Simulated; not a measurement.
# BH₄ (doublet): from Hartree-Fock to the top rungs at distance B1–H4 along a hydrogen transfer = 1.268 Å, cc-pVDZ

How much of the correlation energy of BH₄ (doublet) does each wave-function method recover here?

Computed with an electronic-structure code, Gaussian basis. Level: cc-pVDZ, core rule «outside noble gas», up to 1 orbitals frozen.

The runs, in order: UHF; CCSD(T) on ROHF; CCSD(T) on UHF; BCCD(T) on ROHF; CISD; CCSDT(Q) on ROHF; CCSDT(Q) on UHF; CCSDTQ on ROHF; CCSDTQ on UHF; CASSCF and MRCISD+Q, 3 electrons in 3 orbitals; CASSCF and NEVPT2, 3 electrons in 3 orbitals; CASSCF and MRCISD+Q, 7 electrons in 8 orbitals; CASSCF and NEVPT4(SD), 7 electrons in 8 orbitals; CASSCF and NEVPT2, 7 electrons in 8 orbitals; Full CI.

6 further runs of the same task are left out: 6 for a known fault of the program.

## Step 1: The geometry

The geometry derives from fragments relaxed apart (PBE0/def2-TZVP) and kept rigid, so it is no stationary point. A hydrogen atom is moved between rigid fragments.

5 atoms, charge 0, spin multiplicity 2.

Atoms are counted from 1 here; the program's logs count them from 0.

Bond lengths: B1–H2 1.193 Å, B1–H3 1.193 Å, B1–H4 1.268 Å. Angles: H2–B1–H3 120.0°, H2–B1–H4 120.0°, H3–B1–H4 120.0°.

In the tables R marks a restricted open-shell determinant and U an unrestricted one; 'valence' is the active space of 7 electrons in 8 orbitals; 'pair' is the active space of 3 electrons in 3 orbitals; energies count from the table's Hartree-Fock row.

## Step 2: UHF

File in.yaml:

```yaml
crystal:
  periodic: [false, false, false]
  atoms:
    - {symbol: B, position_ang: [-0.172318, 0.000000, 0.000000]}
    - {symbol: H, position_ang: [-0.769052, 1.033571, 0.000000]}
    - {symbol: H, position_ang: [-0.769052, -1.033571, 0.000000]}
    - {symbol: H, position_ang: [1.095682, 0.000000, 0.000000]}
    - {symbol: H, position_ang: [2.290682, 0.000000, 0.000000]}
basis:
  gaussian: {orbitals: cc-pVDZ}
magnetization: {spin_polarized: true, initial_magnetization: 1}
hamiltonian: {xc: hf}
output: {orbitals: {seedname: orbitals}}
```

Launch:

```sh
> dft run in.yaml --threads 1 --pin off --events-out ev --progress --plain --max-ram 2816MiB --backend cpu
```

Output:

```text
Functional definition: HF
  name "HF"
  cite "Fock, Z. Phys. 61, 126 (1930) doi:10.1007/BF01340294"
  parent pbe
  exchange = exact_x
  correlation = 0
305 factors; integrals over basis functions are off by at most 1.2e-3 eV
mean field evaluation 1: about -729.9827 eV, gradient 8.5e0 eV
mean field evaluation 2: about -729.9825 eV, gradient 8.5e0 eV
mean field evaluation 4: about -731.0250 eV, gradient 1.1e0 eV
mean field evaluation 8: about -731.0578 eV, gradient 4.7e-2 eV
mean field -731.05786979 eV, -26.8658811858 hartree, gradient 7.7e-5 eV, S^2 0.761560; 0 other end points of the search recorded, 0 dependent functions left out
reference -731.05786979 eV, -26.8658811858 hartree; 5, 4 occupied and 29, 30 virtual orbitals, 305 factors
Total energy: -731.05786979 eV, -26.8658811858 hartree
```

Wall time 0.16 s (1 thread of AMD EPYC 7R13, shared host).

From the report: ⟨S²⟩ of the determinant 0.762 (pure doublet: 0.75).

## Step 3: CCSD(T) on ROHF

in.yaml, as its differences from that of step 2:

```diff
@@ -10,4 +10,3 @@
   gaussian: {orbitals: cc-pVDZ}
-magnetization: {spin_polarized: true, initial_magnetization: 1}
-hamiltonian: {xc: hf}
-output: {orbitals: {seedname: orbitals}}
+magnetization: {spin_polarized: false, initial_magnetization: 1}
+correlation: {method: ccsd_t, electrons: outside_noble_gas}
```

Same command.

Output:

```text
Functional definition: HF
  name "HF"
  cite "Fock, Z. Phys. 61, 126 (1930) doi:10.1007/BF01340294"
  parent pbe
  exchange = exact_x
  correlation = 0
305 factors; integrals over basis functions are off by at most 1.2e-3 eV
mean field evaluation 1: about -729.9579 eV, gradient 1.0e1 eV
mean field evaluation 2: about -729.9577 eV, gradient 1.0e1 eV
mean field evaluation 4: about -730.9314 eV, gradient 1.2e0 eV
mean field evaluation 8: about -730.9653 eV, gradient 1.0e-4 eV
mean field evaluation 16: about -730.9656 eV, gradient 7.6e-2 eV
mean field evaluation 32: about -727.5779 eV, gradient 4.7e-2 eV
mean field -730.96530392 eV, -26.8624794530 hartree, gradient 1.5e-6 eV, S^2 0.750000; 1 other end points of the search recorded, 0 dependent functions left out
determinant -730.96530392 eV, -26.8624794530 hartree, with singles and doubles -734.45906656 eV, -26.9908728619 hartree
determinant -727.57787619 eV, -26.7379937800 hartree, with singles and doubles -731.83832707 eV, -26.8945624620 hartree
1 core orbitals not correlated: weight in the atoms' cores, before any rotation towards them, 1.000 or more for the frozen orbitals, at most 0.000 for the correlated occupied ones
reference -730.96530392 eV, -26.8624794530 hartree; 4, 3 occupied and 29, 30 virtual orbitals, 305 factors
second order -2.70306595 eV of doubles, -0.04784017 eV of singles
cycle   1  -3.47350715 eV  change   -1.8e-1 eV  update   1.3e-2
cycle   2  -3.47668629 eV  change   -3.2e-3 eV  update   3.6e-3
cycle   3  -3.47855905 eV  change   -1.9e-3 eV  update   1.3e-3
cycle   4  -3.47922791 eV  change   -6.7e-4 eV  update   4.9e-4
cycle   5  -3.47940284 eV  change   -1.7e-4 eV  update   1.8e-4
cycle   6  -3.47948412 eV  change   -8.1e-5 eV  update   5.3e-5
cycle   7  -3.47950308 eV  change   -1.9e-5 eV  update   1.5e-5
cycle   8  -3.47950561 eV  change   -2.5e-6 eV  update   5.1e-6
perturbative correction -0.05296942 eV, -0.0019465902 hartree
Total energy: -734.49777894 eV, -26.9922955157 hartree
```

Wall time 0.83 s (1 thread of AMD EPYC 7R13, shared host).

From the report: correlation -3.5325 eV; T1 0.021; largest double amplitude 0.04.

## Step 4: CCSD(T) on UHF

in.yaml, as its differences from that of step 3:

```diff
@@ -10,3 +10,3 @@
   gaussian: {orbitals: cc-pVDZ}
-magnetization: {spin_polarized: false, initial_magnetization: 1}
+magnetization: {spin_polarized: true, initial_magnetization: 1}
 correlation: {method: ccsd_t, electrons: outside_noble_gas}
```

Same command.

Output:

```text
Functional definition: HF
  name "HF"
  cite "Fock, Z. Phys. 61, 126 (1930) doi:10.1007/BF01340294"
  parent pbe
  exchange = exact_x
  correlation = 0
305 factors; integrals over basis functions are off by at most 1.2e-3 eV
mean field evaluation 1: about -729.9827 eV, gradient 8.5e0 eV
mean field evaluation 2: about -729.9825 eV, gradient 8.5e0 eV
mean field evaluation 4: about -731.0250 eV, gradient 1.1e0 eV
mean field evaluation 8: about -731.0578 eV, gradient 4.7e-2 eV
mean field evaluation 16: about -731.0519 eV, gradient 4.8e-1 eV
mean field evaluation 32: about -727.6927 eV, gradient 5.6e-1 eV
mean field -731.05786979 eV, -26.8658811858 hartree, gradient 2.6e-6 eV, S^2 0.761559; 3 other end points of the search recorded, 0 dependent functions left out
determinant -731.05786979 eV, -26.8658811858 hartree, with singles and doubles -734.45808495 eV, -26.9908367883 hartree
determinant -727.70787637 eV, -26.7427711985 hartree, with singles and doubles -731.81888871 eV, -26.8938481155 hartree
determinant -727.67678632 eV, -26.7416286601 hartree, with singles and doubles -731.83784421 eV, -26.8945447173 hartree
1 core orbitals not correlated: weight in the atoms' cores, before any rotation towards them, 1.000 or more for the frozen orbitals, at most 0.000 for the correlated occupied ones
reference -731.05786979 eV, -26.8658811858 hartree; 4, 3 occupied and 29, 30 virtual orbitals, 305 factors
second order -2.66686042 eV of doubles, -0.00000000 eV of singles
cycle   1  -3.38307180 eV  change   -1.8e-1 eV  update   1.2e-2
cycle   2  -3.38596678 eV  change   -2.9e-3 eV  update   3.6e-3
cycle   3  -3.38777302 eV  change   -1.8e-3 eV  update   1.3e-3
cycle   4  -3.38832220 eV  change   -5.5e-4 eV  update   5.4e-4
cycle   5  -3.38844451 eV  change   -1.2e-4 eV  update   2.0e-4
cycle   6  -3.38849168 eV  change   -4.7e-5 eV  update   5.1e-5
cycle   7  -3.38850313 eV  change   -1.1e-5 eV  update   1.4e-5
cycle   8  -3.38850535 eV  change   -2.2e-6 eV  update   5.4e-6
perturbative correction -0.05149402 eV, -0.0018923704 hartree
Total energy: -734.49786915 eV, -26.9922988308 hartree
```

Run time: 0.92 s. Hardware: 1 thread of AMD EPYC 7R13, shared host.

From the report: ⟨S²⟩ of the determinant 0.762 (pure doublet: 0.75); correlation -3.4400 eV; T1 0.010; largest double amplitude 0.04.

## Step 5: BCCD(T) on ROHF

in.yaml, as its differences from that of step 4:

```diff
@@ -10,3 +10,3 @@
   gaussian: {orbitals: cc-pVDZ}
-magnetization: {spin_polarized: true, initial_magnetization: 1}
-correlation: {method: ccsd_t, electrons: outside_noble_gas}
+magnetization: {spin_polarized: false, initial_magnetization: 1}
+correlation: {method: bccd_t, electrons: outside_noble_gas}
```

The command is unchanged.

Output:

```text
Functional definition: HF
  name "HF"
  cite "Fock, Z. Phys. 61, 126 (1930) doi:10.1007/BF01340294"
  parent pbe
  exchange = exact_x
  correlation = 0
305 factors; integrals over basis functions are off by at most 1.2e-3 eV
mean field evaluation 1: about -729.9579 eV, gradient 1.0e1 eV
mean field evaluation 2: about -729.9577 eV, gradient 1.0e1 eV
mean field evaluation 4: about -730.9314 eV, gradient 1.2e0 eV
mean field evaluation 8: about -730.9653 eV, gradient 1.0e-4 eV
mean field evaluation 16: about -730.9656 eV, gradient 7.6e-2 eV
mean field evaluation 32: about -727.5779 eV, gradient 4.7e-2 eV
mean field -730.96530392 eV, -26.8624794530 hartree, gradient 1.5e-6 eV, S^2 0.750000; 1 other end points of the search recorded, 0 dependent functions left out
determinant -730.96530392 eV, -26.8624794530 hartree, with singles and doubles -734.45906656 eV, -26.9908728619 hartree
determinant -727.57787619 eV, -26.7379937800 hartree, with singles and doubles -731.83832707 eV, -26.8945624620 hartree
1 core orbitals not correlated: weight in the atoms' cores, before any rotation towards them, 1.000 or more for the frozen orbitals, at most 0.000 for the correlated occupied ones
reference -730.96530392 eV, -26.8624794530 hartree; 4, 3 occupied and 29, 30 virtual orbitals, 305 factors
second order -2.70306595 eV of doubles, -0.04784017 eV of singles
cycle   1  -3.47785577 eV  change   -1.9e-1 eV  update   1.3e-2
cycle   2  -3.47884368 eV  change   -9.9e-4 eV  update   4.4e-3
cycle   3  -3.47963400 eV  change   -7.9e-4 eV  update   1.9e-3
cycle   4  -3.47965652 eV  change   -2.3e-5 eV  update   7.1e-4
cycle   5  -3.47963391 eV  change    2.3e-5 eV  update   2.3e-4
cycle   6  -3.47971838 eV  change   -8.4e-5 eV  update   6.7e-5
cycle   7  -3.47974910 eV  change   -3.1e-5 eV  update   2.2e-5
cycle   8  -3.47975581 eV  change   -6.7e-6 eV  update   8.1e-6
perturbative correction -0.05283161 eV, -0.0019415258 hartree
Total energy: -734.49789134 eV, -26.9922996463 hartree
```

It took 1.2 s on 1 thread of AMD EPYC 7R13, shared host.

From the report: correlation -3.5326 eV; largest double amplitude 0.04.

## Step 6: CISD

in.yaml, as its differences from that of step 5:

```diff
@@ -11,2 +11,2 @@
 magnetization: {spin_polarized: false, initial_magnetization: 1}
-correlation: {method: bccd_t, electrons: outside_noble_gas}
+correlation: {active_space: {ras: {orbitals: [3, 1, 29], electrons: 7, max_holes: 2, max_particles: 2}, fixed_orbitals: true}}
```

Same command.

Output:

```text
Functional definition: HF
  name "HF"
  cite "Fock, Z. Phys. 61, 126 (1930) doi:10.1007/BF01340294"
  parent pbe
  exchange = exact_x
  correlation = 0
305 factors; integrals over basis functions are off by at most 1.2e-3 eV
mean field evaluation 1: about -729.9579 eV, gradient 1.0e1 eV
mean field evaluation 2: about -729.9577 eV, gradient 1.0e1 eV
mean field evaluation 4: about -730.9314 eV, gradient 1.2e0 eV
mean field evaluation 8: about -730.9653 eV, gradient 1.0e-4 eV
mean field -730.96530392 eV, -26.8624794530 hartree, gradient 1.5e-6 eV, S^2 0.750000; 0 other end points of the search recorded, 0 dependent functions left out
reference -730.96530392 eV, -26.8624794530 hartree; 5, 4 occupied and 29, 30 virtual orbitals, 305 factors
state -734.32166360 eV, -26.9858233962 hartree
Total energy: -734.32166360 eV, -26.9858233962 hartree
```

Run time: 0.67 s. Hardware: 1 thread of AMD EPYC 7R13, shared host.

From the report: 6,194 determinants.

## Step 7: CCSDT(Q) on ROHF

in.yaml, as its differences from that of step 6:

```diff
@@ -11,2 +11,2 @@
 magnetization: {spin_polarized: false, initial_magnetization: 1}
-correlation: {active_space: {ras: {orbitals: [3, 1, 29], electrons: 7, max_holes: 2, max_particles: 2}, fixed_orbitals: true}}
+correlation: {method: ccsdt_q, electrons: outside_noble_gas}
```

The command is unchanged.

Output:

```text
Functional definition: HF
  name "HF"
  cite "Fock, Z. Phys. 61, 126 (1930) doi:10.1007/BF01340294"
  parent pbe
  exchange = exact_x
  correlation = 0
605 factors; integrals over basis functions are off by at most 1.9e-7 eV
mean field evaluation 1: about -729.9579 eV, gradient 1.0e1 eV
mean field evaluation 2: about -729.9577 eV, gradient 1.0e1 eV
mean field evaluation 4: about -730.9314 eV, gradient 1.2e0 eV
mean field evaluation 8: about -730.9653 eV, gradient 1.0e-4 eV
mean field evaluation 16: about -730.9656 eV, gradient 7.6e-2 eV
mean field evaluation 32: about -727.5779 eV, gradient 4.7e-2 eV
mean field -730.96530663 eV, -26.8624795527 hartree, gradient 1.5e-6 eV, S^2 0.750000; 1 other end points of the search recorded, 0 dependent functions left out
determinant -730.96530663 eV, -26.8624795527 hartree, with singles and doubles -734.45906863 eV, -26.9908729380 hartree
determinant -727.57788061 eV, -26.7379939426 hartree, with singles and doubles -731.83832142 eV, -26.8945622542 hartree
1 core orbitals not correlated: weight in the atoms' cores, before any rotation towards them, 1.000 or more for the frozen orbitals, at most 0.000 for the correlated occupied ones
reference -730.96530663 eV, -26.8624795527 hartree; 4, 3 occupied and 29, 30 virtual orbitals, 605 factors
second order -2.70308193 eV of doubles, -0.04784011 eV of singles
cycle   1  -3.28149700 eV  change   -5.3e-1 eV  update   5.2e-2
cycle   2  -3.53015317 eV  change   -2.5e-1 eV  update   2.2e-2
cycle   3  -3.54249506 eV  change   -1.2e-2 eV  update   7.8e-3
cycle   4  -3.54604611 eV  change   -3.6e-3 eV  update   3.6e-3
cycle   5  -3.54514364 eV  change    9.0e-4 eV  update   1.2e-3
cycle   6  -3.54493892 eV  change    2.0e-4 eV  update   3.7e-4
cycle   7  -3.54521049 eV  change   -2.7e-4 eV  update   1.5e-4
cycle   8  -3.54523878 eV  change   -2.8e-5 eV  update   5.9e-5
cycle   9  -3.54520790 eV  change    3.1e-5 eV  update   2.4e-5
cycle  10  -3.54521178 eV  change   -3.9e-6 eV  update   8.1e-6
cycle  11  -3.54521504 eV  change   -3.3e-6 eV  update   3.4e-6
cycle  12  -3.54521522 eV  change   -1.8e-7 eV  update   1.4e-6
cycle  13  -3.54521503 eV  change    1.8e-7 eV  update   6.4e-7
perturbative correction -0.00131991 eV, -0.0000485058 hartree
Total energy: -734.51184158 eV, -26.9928123079 hartree
```

Wall time 4.7 s (1 thread of AMD EPYC 7R13, shared host).

From the report: correlation -3.5465 eV; T1 0.021; largest double amplitude 0.04.

## Step 8: CCSDT(Q) on UHF

in.yaml, as its differences from that of step 7:

```diff
@@ -10,3 +10,3 @@
   gaussian: {orbitals: cc-pVDZ}
-magnetization: {spin_polarized: false, initial_magnetization: 1}
+magnetization: {spin_polarized: true, initial_magnetization: 1}
 correlation: {method: ccsdt_q, electrons: outside_noble_gas}
```

Launched as before.

Output:

```text
Functional definition: HF
  name "HF"
  cite "Fock, Z. Phys. 61, 126 (1930) doi:10.1007/BF01340294"
  parent pbe
  exchange = exact_x
  correlation = 0
605 factors; integrals over basis functions are off by at most 1.9e-7 eV
mean field evaluation 1: about -729.9827 eV, gradient 8.5e0 eV
mean field evaluation 2: about -729.9825 eV, gradient 8.5e0 eV
mean field evaluation 4: about -731.0250 eV, gradient 1.1e0 eV
mean field evaluation 8: about -731.0578 eV, gradient 4.7e-2 eV
mean field evaluation 16: about -731.0519 eV, gradient 4.8e-1 eV
mean field evaluation 32: about -727.6928 eV, gradient 5.6e-1 eV
mean field -731.05787225 eV, -26.8658812765 hartree, gradient 2.6e-6 eV, S^2 0.761559; 3 other end points of the search recorded, 0 dependent functions left out
determinant -731.05787225 eV, -26.8658812765 hartree, with singles and doubles -734.45808655 eV, -26.9908368473 hartree
determinant -727.70788135 eV, -26.7427713817 hartree, with singles and doubles -731.81888169 eV, -26.8938478575 hartree
determinant -727.67679070 eV, -26.7416288211 hartree, with singles and doubles -731.83784006 eV, -26.8945445649 hartree
1 core orbitals not correlated: weight in the atoms' cores, before any rotation towards them, 1.000 or more for the frozen orbitals, at most 0.000 for the correlated occupied ones
reference -731.05787225 eV, -26.8658812765 hartree; 4, 3 occupied and 29, 30 virtual orbitals, 605 factors
second order -2.66687667 eV of doubles, -0.00000000 eV of singles
cycle   1  -3.19239861 eV  change   -5.3e-1 eV  update   5.1e-2
cycle   2  -3.43729690 eV  change   -2.4e-1 eV  update   2.0e-2
cycle   3  -3.44928076 eV  change   -1.2e-2 eV  update   6.2e-3
cycle   4  -3.45273038 eV  change   -3.4e-3 eV  update   2.9e-3
cycle   5  -3.45244579 eV  change    2.8e-4 eV  update   1.3e-3
cycle   6  -3.45249181 eV  change   -4.6e-5 eV  update   4.1e-4
cycle   7  -3.45275612 eV  change   -2.6e-4 eV  update   1.4e-4
cycle   8  -3.45276923 eV  change   -1.3e-5 eV  update   5.1e-5
cycle   9  -3.45273302 eV  change    3.6e-5 eV  update   2.1e-5
cycle  10  -3.45273379 eV  change   -7.7e-7 eV  update   7.5e-6
cycle  11  -3.45273699 eV  change   -3.2e-6 eV  update   3.4e-6
cycle  12  -3.45273707 eV  change   -7.5e-8 eV  update   1.3e-6
cycle  13  -3.45273675 eV  change    3.1e-7 eV  update   6.0e-7
cycle  14  -3.45273625 eV  change    5.0e-7 eV  update   2.1e-7
perturbative correction -0.00128235 eV, -0.0000471256 hartree
Total energy: -734.51189086 eV, -26.9928141190 hartree
```

Run time: 4.2 s. Hardware: 1 thread of AMD EPYC 7R13, shared host.

From the report: ⟨S²⟩ of the determinant 0.762 (pure doublet: 0.75); correlation -3.4540 eV; T1 0.011; largest double amplitude 0.04.

## Step 9: CCSDTQ on ROHF

in.yaml, as its differences from that of step 8:

```diff
@@ -10,3 +10,3 @@
   gaussian: {orbitals: cc-pVDZ}
-magnetization: {spin_polarized: true, initial_magnetization: 1}
-correlation: {method: ccsdt_q, electrons: outside_noble_gas}
+magnetization: {spin_polarized: false, initial_magnetization: 1}
+correlation: {method: ccsdtq, electrons: outside_noble_gas}
```

Launch:

```sh
> dft run in.yaml --threads 2 --pin off --events-out ev --progress --plain --max-ram 16896MiB --backend cuda --devices 0, --max-vram 18GiB
```

Output:

```text
Functional definition: HF
  name "HF"
  cite "Fock, Z. Phys. 61, 126 (1930) doi:10.1007/BF01340294"
  parent pbe
  exchange = exact_x
  correlation = 0
605 factors; integrals over basis functions are off by at most 1.9e-7 eV
mean field evaluation 1: about -729.9579 eV, gradient 1.0e1 eV
mean field evaluation 2: about -729.9577 eV, gradient 1.0e1 eV
mean field evaluation 4: about -730.9315 eV, gradient 1.2e0 eV
mean field evaluation 8: about -730.9653 eV, gradient 1.0e-4 eV
mean field evaluation 16: about -730.9656 eV, gradient 7.6e-2 eV
mean field evaluation 32: about -727.5779 eV, gradient 4.7e-2 eV
mean field -730.96530663 eV, -26.8624795527 hartree, gradient 1.5e-6 eV, S^2 0.750000; 1 other end points of the search recorded, 0 dependent functions left out
determinant -730.96530663 eV, -26.8624795527 hartree, with singles and doubles -734.45906841 eV, -26.9908729297 hartree
determinant -727.57788061 eV, -26.7379939426 hartree, with singles and doubles -731.83832034 eV, -26.8945622146 hartree
1 core orbitals not correlated: weight in the atoms' cores, before any rotation towards them, 1.000 or more for the frozen orbitals, at most 0.000 for the correlated occupied ones
reference -730.96530663 eV, -26.8624795527 hartree; 4, 3 occupied and 29, 30 virtual orbitals, 605 factors
second order -2.70308193 eV of doubles, -0.04784011 eV of singles
cycle   1  -3.28149808 eV  change   -5.3e-1 eV  update   5.2e-2
cycle   2  -3.53299897 eV  change   -2.5e-1 eV  update   2.2e-2
cycle   3  -3.54158167 eV  change   -8.6e-3 eV  update   7.9e-3
cycle   4  -3.54782633 eV  change   -6.2e-3 eV  update   3.8e-3
cycle   5  -3.54717036 eV  change    6.6e-4 eV  update   1.3e-3
cycle   6  -3.54655224 eV  change    6.2e-4 eV  update   4.1e-4
cycle   7  -3.54677027 eV  change   -2.2e-4 eV  update   1.8e-4
cycle   8  -3.54684519 eV  change   -7.5e-5 eV  update   7.7e-5
cycle   9  -3.54682668 eV  change    1.9e-5 eV  update   3.6e-5
cycle  10  -3.54682507 eV  change    1.6e-6 eV  update   1.4e-5
cycle  11  -3.54682622 eV  change   -1.2e-6 eV  update   6.1e-6
cycle  12  -3.54682870 eV  change   -2.5e-6 eV  update   2.9e-6
cycle  13  -3.54682948 eV  change   -7.8e-7 eV  update   1.2e-6
cycle  14  -3.54682858 eV  change    9.0e-7 eV  update   5.3e-7
cycle  15  -3.54682825 eV  change    3.3e-7 eV  update   2.7e-7
Total energy: -734.51213489 eV, -26.9928230868 hartree
```

Wall time 8 s (1 × H100 (card shared with other runs) with 2 threads of AMD EPYC 7R13, shared host); peak host memory 0.86 GiB.

From the report: correlation -3.5468 eV; T1 0.021; largest double amplitude 0.04.

[end of part 1 of 2]
